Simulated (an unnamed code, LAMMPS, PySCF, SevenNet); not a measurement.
Rock-salt MgO, lattice constant a

Reference value: 4.189 Å (measured, static lattice: zero-point anharmonic expansion removed; as tabulated in Mejia-Rodriguez and Trickey (2018), arXiv:1807.09216).

Question: What do ionic model bush1994, SevenNet-l3i5, LDA, PBE, PBEsol, PBE-D3(BJ), PBE-D4, rVV10, r²SCAN-D4, HSE06, Hartree–Fock, MP2 give, and how far is each from the reference?

Answer: 
```json
[
 {"level (code)": "ionic model bush1994 (shell model, LAMMPS)", "value (Å)": "4.206", "error (%)": "+0.41"},
 {"level (code)": "SevenNet-l3i5 (SevenNet)", "value (Å)": "4.255", "error (%)": "+1.58"},
 {"level (code)": "LDA (unnamed code)", "value (Å)": "4.160", "error (%)": "-0.69"},
 {"level (code)": "PBE (unnamed code)", "value (Å)": "4.254", "error (%)": "+1.55"},
 {"level (code)": "PBEsol (unnamed code)", "value (Å)": "4.215", "error (%)": "+0.62"},
 {"level (code)": "PBE-D3(BJ) (unnamed code)", "value (Å)": "4.208", "error (%)": "+0.45"},
 {"level (code)": "PBE-D4 (unnamed code)", "value (Å)": "4.226", "error (%)": "+0.88"},
 {"level (code)": "rVV10 (unnamed code)", "value (Å)": "4.252", "error (%)": "+1.50"},
 {"level (code)": "r²SCAN-D4 (unnamed code)", "value (Å)": "4.194", "error (%)": "+0.12"},
 {"level (code)": "HSE06 (unnamed code)", "value (Å)": "4.202", "error (%)": "+0.31"},
 {"level (code)": "Hartree–Fock (PySCF)", "value (Å)": "4.181 ± 0.02", "error (%)": "-0.19"},
 {"level (code)": "MP2 (PySCF)", "value (Å)": "4.243 ± 0.02", "error (%)": "+1.29"}
]
```

Leaving aside ionic model bush1994, which can be fitted to such values or carry a doubt: Nearest, and too close to rank with a margin of 0.12 % (twice that across the reference) picked here for doubts on the reference and the settings: r²SCAN-D4 (+0.12 %), Hartree–Fock (-0.19 %, but its bar of ± 0.02 Å is wide enough that HSE06 may be nearer). Farthest off: SevenNet-l3i5 (+1.58 %), PBE (+1.55 %), rVV10 (+1.50 %), too close to rank; MP2 (+1.29 %) may belong with them within its bar. Within 1 %: LDA, PBEsol, PBE-D3(BJ), PBE-D4, r²SCAN-D4, HSE06, Hartree–Fock. The least costly first-principles kind among them: DFT without exact exchange (LDA, PBEsol, PBE-D3(BJ), PBE-D4, r²SCAN-D4).

A ± on a computed value is a rough bar: the spread of its extrapolation, a floor set from checks against published values, or a statistical error. Cutoffs and k meshes differ between the levels. The unnamed code's density-functional and Hartree–Fock values are scalar-relativistic unless marked +SOC, with PAW data made under PBE.

Empirical potentials (ionic model bush1994) are fitted to chosen data, which need not cover the solid at hand: agreement can be built in, and what lay outside the fit can be far off. Machine-learned potentials (SevenNet-l3i5) are trained on DFT data, which may include these solids.

Differences are worked out from the printed values.

The unnamed code is an electronic-structure program.
